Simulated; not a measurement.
Rock-salt RbI was calculated with r²SCAN+SOC (PAW).

Numerical settings: plane-wave cutoff 560 eV, 8×8×8 k mesh, Fermi–Dirac smearing 0.01 eV, PAW data made under PBE.

Energies at three volumes about the minimum:

| V (Å³/atom) | E − E_lowest (meV/atom) |
|---|---|
| 49.665 | 0.72 |
| 50.678 | 0.00 |
| 51.692 | 0.67 |

**Question.** Fit a parabola by hand: where is the minimum, what lattice constant follows, and what is the bulk modulus?

**Answer.** Slopes: (0.00 − 0.72)/(50.678 − 49.665) = -0.711 and (0.67 − 0.00)/(51.692 − 50.678) = 0.661 meV/Å³. Curvature E″ = 2 × (0.661 − (-0.711))/(51.692 − 49.665) = 1.354 meV/Å⁶. From the middle of the first interval, the slope vanishes at V0 = 50.1715 − (-0.711)/1.354 = 50.697 Å³/atom. B = V0 E″ = 50.697 × 1.354 meV/Å³ × 0.1602 GPa per meV/Å³ = 11.0 GPa. With 8 atoms in the cube, a = (8 × 50.697)^(1/3) = 7.402 Å. The full Birch–Murnaghan fit to all volumes gives V0 = 50.673 Å³/atom and B0 = 11.0 GPa.

Measured, for comparison: bulk modulus 13.1 GPa (4 K, zero-point motion not removed; as tabulated in Doll and Stoll (1998), arXiv:cond-mat/9801031); lattice constant a 7.263 Å (low temperature, zero-point motion not removed; as tabulated in Doll and Stoll (1998), arXiv:cond-mat/9801031). Computed (rounded) less measured: bulk modulus -16 %.
